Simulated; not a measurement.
According to r²SCAN in a plane-wave PAW code, Cr in the bcc (W type) structure (Im-3m) relaxes to a = 2.959 Å.

Electronic character: metallic (no gap). The magnetic state found is antiferromagnetic.

An equation-of-state fit gives a bulk modulus of 108 GPa. The elastic constants imply a Debye temperature near 590 K.

Measured, for comparison: a (Å) 2.877 [static lattice; 0 K; as given in H. Levämäki, M. P. J. Punkkinen, K. Kokko et al., Physical Review B (2014), arXiv:1402.3671] against 2.959; B₀ (GPa) 194 [static lattice; 0 K; sources disagree; as given in H. Levämäki, M. P. J. Punkkinen, K. Kokko et al., Physical Review B (2014), arXiv:1402.3671] against 108. The calculation is for a static lattice.

The r²SCAN relaxation kept the symmetry of its start, as lowered by the spin order. Spin order of the final state: antiferromagnetic, chosen from 4 collinear starts compared on coarse meshes (ties went to the first, and starts can fall back to one state), not a proven ground state. Textbook magnetic order: a spin-density-wave antiferromagnet. Other orbital occupations within this spin state were not tried. As this level gives no gap, shear constants depend on the k-mesh and smearing (Fermi–Dirac, 0.1 eV here).

Potentials: the later of the program's two PAW sets.
